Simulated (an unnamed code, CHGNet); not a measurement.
## Formation enthalpy of rock-salt KBr: levels of theory against measurement

Reference value: -2.041 eV/atom (measured, 298 K, copied from a table, unchecked, not corrected to a static lattice; as tabulated in Wang et al. (2021), doi:10.1038/s41598-021-94550-5).

Question: What do CHGNet-r²SCAN, LDA, PBE, PBEsol, PBE-D3(BJ), rVV10, r²SCAN, HSE06, PBE0 give, and how far is each from the reference?

Answer: 
```tsv
level (code)	value (eV/atom)	difference (eV/atom)
CHGNet-r²SCAN (CHGNet)	-2.030	+0.011
LDA (unnamed code)	-1.772	+0.269
PBE (unnamed code)	-1.769	+0.272
PBEsol (unnamed code)	-1.742	+0.299
PBE-D3(BJ) (unnamed code)	-1.811	+0.230
rVV10 (unnamed code)	-1.804	+0.237
r²SCAN (unnamed code)	-1.988	+0.053
HSE06 (unnamed code)	-1.897	+0.144
PBE0 (unnamed code)	-1.922	+0.119
```

Leaving aside CHGNet-r²SCAN, a machine-learned potential trained on DFT data: The best agreement in this table is that of r²SCAN (+0.053 eV/atom). PBEsol (+0.299 eV/atom) lies farthest from it. Of these only r²SCAN lands within 0.1 eV/atom. All 8 levels lie above the reference.

The measured value isn't corrected to a static lattice, so vibrations enter the comparison.  All levels take solid Br₂ as the reference for bromine, whereas the standard state at 298 K is the liquid. HSE06, PBE0: hybrids on metals are sensitive to the k mesh and can open a false gap. Values are at the level's own relaxed cell; PBE0 at the r²SCAN cell. The unnamed code's density-functional and Hartree–Fock values are scalar-relativistic unless marked +SOC, with PAW data made under PBE.

Machine-learned potentials (CHGNet-r²SCAN) are trained on DFT data, which may include these solids.

Differences are worked out from the printed values.

The unnamed code is a first-principles code.
